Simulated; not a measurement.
**AlBH2 (triplet): correlated methods under varied settings at distance B1–H3 = 1.677 Å**

What do other methods and options give for AlBH2 (triplet) at this geometry, and how long do they take?

Computed with an electronic-structure code, Gaussian basis. Level: the settings change from run to run.

16 further runs of the same task are left out: 1 for a mislabelled method, 12 that didn't finish, 3 set aside as unsound or not needed.

## 1. The geometry

The geometry derives from a PBE0/def2-TZVP stationary point (not a proven minimum). One bond is set to the value named and the two fragments are kept rigid.

4 atoms, charge 0, spin multiplicity 3.

Atoms are counted from 1 here; the program's logs count them from 0.

Bond lengths: B1–Al2 2.058 Å, B1–H4 1.195 Å. Angles: Al2–B1–H4 115.6°.

## 2. BCCD on ROHF/6-31G

in.yaml

```yaml
crystal:
  periodic: [false, false, false]
  atoms:
    - {symbol: B, position_ang: [0.000000, -0.010998, 1.363609]}
    - {symbol: Al, position_ang: [0.000000, -0.010998, -0.694668]}
    - {symbol: H, position_ang: [0.000000, 1.500974, 2.089053]}
    - {symbol: H, position_ang: [0.000000, -1.088610, 1.880647]}
basis:
  gaussian: {orbitals: 6-31G}
magnetization: {spin_polarized: false, initial_magnetization: 2}
correlation: {method: bccd, electrons: valence, diis_vectors: 1}
scf: {lower_state_search: full}
output: {forces: true}
```

Run with:

```
> dft run in.yaml --threads 1 --pin off --events-out ev --progress --plain --max-ram 2393MiB
```

What it wrote:

```text
Functional definition: HF
  name "HF"
  cite "Fock, Z. Phys. 61, 126 (1930) doi:10.1007/BF01340294"
  parent pbe
  exchange = exact_x
  correlation = 0
328 factors; integrals over basis functions are off by at most 2.6e-4 eV
mean field evaluation 1: about -7280.4302 eV, gradient 8.6e0 eV
mean field evaluation 2: about -7280.4304 eV, gradient 8.6e0 eV
mean field evaluation 4: about -7281.1700 eV, gradient 2.1e0 eV
mean field evaluation 8: about -7281.3205 eV, gradient 3.3e-1 eV
mean field evaluation 16: about -7281.3264 eV, gradient 4.7e-6 eV
mean field evaluation 32: about -7280.3725 eV, gradient 1.7e-4 eV
mean field evaluation 64: about -7280.3725 eV, gradient 1.6e-5 eV
mean field evaluation 96: about -7276.3575 eV, gradient 2.4e1 eV
mean field evaluation 128: about -7276.1475 eV, gradient 2.1e1 eV
mean field evaluation 160: about -7280.3725 eV, gradient 2.3e-4 eV
mean field evaluation 192: about -7279.1006 eV, gradient 3.1e0 eV
mean field evaluation 224: about -7277.8280 eV, gradient 5.3e-2 eV
mean field evaluation 256: about -7278.4790 eV, gradient 3.9e-2 eV
mean field evaluation 288: about -7281.3264 eV, gradient 1.3e-3 eV
mean field evaluation 320: about -7277.8279 eV, gradient 5.5e-3 eV
mean field -7281.32639448 eV, -267.5838095369 hartree, gradient 4.7e-6 eV, S^2 2.000000; 14 other end points of the search recorded, 0 dependent functions left out
mean field evaluation 352: about -7281.3941 eV, gradient 4.2e-3 eV
determinant -7281.32639448 eV, -267.5838095369 hartree, with singles and doubles -7284.39239008 eV, -267.6964827970 hartree
determinant -7280.37250659 eV, -267.5487548033 hartree, with singles and doubles -7282.96444679 eV, -267.6440068491 hartree
determinant -7278.47903631 eV, -267.4791710542 hartree, with singles and doubles -7281.89283129 eV, -267.6046257055 hartree
determinant -7277.82793968 eV, -267.4552436944 hartree, with singles and doubles -7281.45555148 eV, -267.5885559692 hartree
6 core orbitals not correlated: weight in the atoms' cores, before any rotation towards them, 1.000 or more for the frozen orbitals, at most 0.000 for the correlated occupied ones
reference -7281.32639448 eV, -267.5838095369 hartree; 5, 3 occupied and 15, 17 virtual orbitals, 328 factors
second order -2.18534197 eV of doubles, -0.02543348 eV of singles
cycle   1  -3.08184398 eV  change   -1.6e-2 eV  update   1.9e-2
cycle   2  -3.07224514 eV  change    9.6e-3 eV  update   9.8e-3
cycle   3  -3.06737905 eV  change    4.9e-3 eV  update   6.7e-3
cycle   4  -3.06753256 eV  change   -1.5e-4 eV  update   3.3e-3
cycle   5  -3.06925747 eV  change   -1.7e-3 eV  update   1.6e-3
cycle   6  -3.07004551 eV  change   -7.9e-4 eV  update   7.1e-4
cycle   7  -3.07055477 eV  change   -5.1e-4 eV  update   3.1e-4
cycle   8  -3.07067667 eV  change   -1.2e-4 eV  update   1.5e-4
cycle   9  -3.07077272 eV  change   -9.6e-5 eV  update   8.2e-5
cycle  10  -3.07078727 eV  change   -1.5e-5 eV  update   4.7e-5
cycle  11  -3.07080508 eV  change   -1.8e-5 eV  update   2.9e-5
cycle  12  -3.07080280 eV  change    2.3e-6 eV  update   1.8e-5
cycle  13  -3.07080572 eV  change   -2.9e-6 eV  update   1.1e-5
cycle  14  -3.07080264 eV  change    3.1e-6 eV  update   6.4e-6
cycle  15  -3.07080289 eV  change   -2.5e-7 eV  update   3.8e-6
cycle  16  -3.07080175 eV  change    1.1e-6 eV  update   2.3e-6
cycle  17  -3.07080169 eV  change    6.1e-8 eV  update   1.4e-6
cycle  18  -3.07080143 eV  change    2.6e-7 eV  update   8.0e-7
cycle  19  -3.07080144 eV  change   -9.2e-9 eV  update   4.6e-7
the calculation of the forces begins
Total energy: -7284.39719593 eV, -267.6966594085 hartree
Atom 0 at     0.000000    -0.010998     1.363609 Å, force    -0.000000     3.065069     1.528023 eV/Å
Atom 1 at     0.000000    -0.010998    -0.694668 Å, force     0.000000     0.174641    -0.505847 eV/Å
Atom 2 at     0.000000     1.500974     2.089053 Å, force     0.000000    -3.199693    -1.468521 eV/Å
Atom 3 at     0.000000    -1.088610     1.880647 Å, force    -0.000000    -0.040017     0.446345 eV/Å
Dipole moment:    -0.000000    -0.100252    -0.474546 e Å
```

It took 1.4 s on 1 thread of Arm Neoverse V1, shared host.

From the report: correlation -3.0708 eV; largest double amplitude 0.10.

## 3. CCSDT on ROHF/6-31G

Changes to in.yaml since step 2:

```diff
@@ -10,4 +10,3 @@
 magnetization: {spin_polarized: false, initial_magnetization: 2}
-correlation: {method: bccd, electrons: valence, diis_vectors: 1}
-scf: {lower_state_search: full}
-output: {forces: true}
+correlation: {method: ccsdt, electrons: all}
+accuracy: high
```

The command is unchanged.

What it wrote:

```text
Functional definition: HF
  name "HF"
  cite "Fock, Z. Phys. 61, 126 (1930) doi:10.1007/BF01340294"
  parent pbe
  exchange = exact_x
  correlation = 0
599 factors; integrals over basis functions are off by at most 3.7e-9 eV
mean field evaluation 1: about -7280.4301 eV, gradient 8.6e0 eV
mean field evaluation 2: about -7280.4304 eV, gradient 8.6e0 eV
mean field evaluation 4: about -7281.1700 eV, gradient 2.1e0 eV
mean field evaluation 8: about -7281.3205 eV, gradient 3.3e-1 eV
mean field evaluation 16: about -7281.3264 eV, gradient 5.2e-6 eV
mean field evaluation 32: about -7280.3859 eV, gradient 1.7e-2 eV
mean field evaluation 64: about -7280.3723 eV, gradient 8.8e-2 eV
mean field evaluation 96: about -7278.7504 eV, gradient 2.2e0 eV
mean field evaluation 128: about -7277.8280 eV, gradient 5.1e-2 eV
mean field evaluation 160: about -7278.4791 eV, gradient 4.6e-2 eV
mean field evaluation 192: about -7281.3263 eV, gradient 4.6e-2 eV
mean field evaluation 224: about -7277.8336 eV, gradient 1.5e-1 eV
mean field -7281.32644273 eV, -267.5838113099 hartree, gradient 8.2e-8 eV, S^2 2.000000; 9 other end points of the search recorded, 0 dependent functions left out
mean field evaluation 256: about -7281.3592 eV, gradient 4.0e-1 eV
mean field evaluation 288: about -7281.4045 eV, gradient 2.2e-1 eV
determinant -7281.32644273 eV, -267.5838113099 hartree, with singles and doubles -7284.51182283 eV, -267.7008718694 hartree
determinant -7280.37255140 eV, -267.5487564503 hartree, with singles and doubles -7283.08184936 eV, -267.6483213139 hartree
determinant -7278.47909244 eV, -267.4791731167 hartree, with singles and doubles -7282.01150641 eV, -267.6089869361 hartree
determinant -7277.82798153 eV, -267.4552452323 hartree, with singles and doubles -7281.57293421 eV, -267.5928697050 hartree
reference -7281.32644273 eV, -267.5838113099 hartree; 11, 9 occupied and 15, 17 virtual orbitals, 599 factors
second order -2.31006443 eV of doubles, -0.02560677 eV of singles
cycle   1  -2.77788822 eV  change   -4.4e-1 eV  update   8.9e-2
cycle   2  -3.14303035 eV  change   -3.7e-1 eV  update   5.3e-2
cycle   3  -3.28123334 eV  change   -1.4e-1 eV  update   3.5e-2
cycle   4  -3.32402195 eV  change   -4.3e-2 eV  update   2.2e-2
cycle   5  -3.33373235 eV  change   -9.7e-3 eV  update   7.4e-3
cycle   6  -3.33408684 eV  change   -3.5e-4 eV  update   3.5e-3
cycle   7  -3.33259401 eV  change    1.5e-3 eV  update   1.2e-3
cycle   8  -3.33321954 eV  change   -6.3e-4 eV  update   5.7e-4
cycle   9  -3.33322103 eV  change   -1.5e-6 eV  update   3.0e-4
cycle  10  -3.33304439 eV  change    1.8e-4 eV  update   1.5e-4
cycle  11  -3.33312965 eV  change   -8.5e-5 eV  update   7.5e-5
cycle  12  -3.33315177 eV  change   -2.2e-5 eV  update   3.9e-5
cycle  13  -3.33318068 eV  change   -2.9e-5 eV  update   1.8e-5
cycle  14  -3.33317760 eV  change    3.1e-6 eV  update   9.1e-6
cycle  15  -3.33316621 eV  change    1.1e-5 eV  update   4.5e-6
cycle  16  -3.33316364 eV  change    2.6e-6 eV  update   2.2e-6
cycle  17  -3.33316410 eV  change   -4.6e-7 eV  update   1.3e-6
cycle  18  -3.33316512 eV  change   -1.0e-6 eV  update   6.6e-7
cycle  19  -3.33316566 eV  change   -5.5e-7 eV  update   3.3e-7
cycle  20  -3.33316572 eV  change   -5.9e-8 eV  update   1.8e-7
cycle  21  -3.33316566 eV  change    6.2e-8 eV  update   8.5e-8
cycle  22  -3.33316567 eV  change   -1.2e-8 eV  update   4.7e-8
cycle  23  -3.33316567 eV  change    2.8e-9 eV  update   2.9e-8
cycle  24  -3.33316567 eV  change   -2.8e-9 eV  update   1.7e-8
cycle  25  -3.33316567 eV  change    1.8e-9 eV  update   9.5e-9
cycle  26  -3.33316567 eV  change  -3.9e-10 eV  update   4.2e-9
cycle  27  -3.33316567 eV  change  -7.1e-10 eV  update   2.2e-9
Total energy: -7284.65960840 eV, -267.7063028891 hartree
```

Wall time 13 s (1 thread of Arm Neoverse V1, shared host).

From the report: correlation -3.3332 eV; T1 0.038; largest double amplitude 0.12.

## 4. CCSD on ROHF/6-31G*

Changes to in.yaml since step 3:

```diff
@@ -8,5 +8,5 @@
 basis:
-  gaussian: {orbitals: 6-31G}
+  gaussian: {orbitals: "6-31G*"}
 magnetization: {spin_polarized: false, initial_magnetization: 2}
-correlation: {method: ccsdt, electrons: all}
-accuracy: high
+correlation: {method: ccsd, electrons: outside_noble_gas, diis_vectors: 2}
+scf: {lower_state_search: light}
```

Launched as before.

What it wrote:

```text
Functional definition: HF
  name "HF"
  cite "Fock, Z. Phys. 61, 126 (1930) doi:10.1007/BF01340294"
  parent pbe
  exchange = exact_x
  correlation = 0
368 factors; integrals over basis functions are off by at most 1.2e-3 eV
mean field evaluation 1: about -7280.7935 eV, gradient 9.3e0 eV
mean field evaluation 2: about -7280.8077 eV, gradient 9.3e0 eV
mean field evaluation 4: about -7281.5943 eV, gradient 2.1e0 eV
mean field evaluation 8: about -7281.6401 eV, gradient 3.6e-1 eV
mean field evaluation 16: about -7281.6989 eV, gradient 6.5e-4 eV
mean field evaluation 32: about -7281.6866 eV, gradient 2.5e-1 eV
mean field evaluation 64: about -7280.8710 eV, gradient 5.4e-1 eV
mean field evaluation 96: about -7280.7945 eV, gradient 5.9e-1 eV
mean field evaluation 128: about -7277.7265 eV, gradient 1.2e0 eV
mean field evaluation 160: about -7277.8174 eV, gradient 4.6e-2 eV
mean field evaluation 192: about -7278.2935 eV, gradient 9.2e0 eV
mean field evaluation 224: about -7276.8370 eV, gradient 1.1e1 eV
mean field evaluation 256: about -7279.2986 eV, gradient 3.4e0 eV
mean field evaluation 288: about -7277.8039 eV, gradient 9.2e-1 eV
mean field evaluation 320: about -7278.3055 eV, gradient 1.5e-4 eV
mean field -7281.69892896 eV, -267.5974999265 hartree, gradient 7.5e-6 eV, S^2 2.000000; 9 other end points of the search recorded, 0 dependent functions left out
mean field evaluation 352: about -7280.9758 eV, gradient 4.0e0 eV
determinant -7281.69892896 eV, -267.5974999265 hartree, with singles and doubles -7285.72310268 eV, -267.7453855830 hartree
determinant -7280.80279323 eV, -267.5645675457 hartree, with singles and doubles -7284.34595865 eV, -267.6947764735 hartree
determinant -7278.30549551 eV, -267.4727935475 hartree, with singles and doubles -7282.80700318 eV, -267.6382209032 hartree
6 core orbitals not correlated: weight in the atoms' cores, before any rotation towards them, 1.000 or more for the frozen orbitals, at most 0.000 for the correlated occupied ones
reference -7281.69892896 eV, -267.5974999265 hartree; 5, 3 occupied and 27, 29 virtual orbitals, 368 factors
second order -3.07916076 eV of doubles, -0.04306247 eV of singles
cycle   1  -4.02417132 eV  change    2.4e-6 eV  update   1.7e-3
cycle   2  -4.02422895 eV  change   -5.8e-5 eV  update   9.9e-4
cycle   3  -4.02407879 eV  change    1.5e-4 eV  update   5.5e-4
cycle   4  -4.02401171 eV  change    6.7e-5 eV  update   2.1e-4
cycle   5  -4.02416783 eV  change   -1.6e-4 eV  update   1.4e-4
cycle   6  -4.02431026 eV  change   -1.4e-4 eV  update   5.8e-5
cycle   7  -4.02439321 eV  change   -8.3e-5 eV  update   2.8e-5
cycle   8  -4.02444028 eV  change   -4.7e-5 eV  update   1.6e-5
cycle   9  -4.02444974 eV  change   -9.5e-6 eV  update   8.5e-6
Total energy: -7285.72337871 eV, -267.7453957268 hartree
```

Run time: 1.6 s. Hardware: 1 thread of Arm Neoverse V1, shared host.

From the report: correlation -4.0244 eV; T1 0.058; largest double amplitude 0.11.

## 5. All runs side by side

Where basis and cores are those of an earlier FCI/6-31G run (-7284.5428 eV), and the state is the same kind, the miss against it is given.

| level | correlated | functions | energy (eV) | from FCI (meV) | time |
| --- | --- | --- | --- | --- | --- |
| BCCD on ROHF/6-31G | valence | 26 | -7284.3972 | 145.6 | 1.4 s |
| CCSDT on ROHF/6-31G | all | 26 | -7284.6596 |  | 13 s |
| CCSD on ROHF/6-31G* | outside noble gas | 38 | -7285.7234 |  | 1.6 s |

## 6. Outcome

| quantity | value |
| --- | --- |
| runs | 3 |
| quickest | BCCD on ROHF/6-31G, 1.4 s |
| slowest | CCSDT on ROHF/6-31G, 13 s |

In words: Total energies in different bases, with other cores or another treatment of relativity can't be set against each other. CCSDT on ROHF/6-31G took 9 times as long as BCCD on ROHF/6-31G; the jobs differ in more than the method.
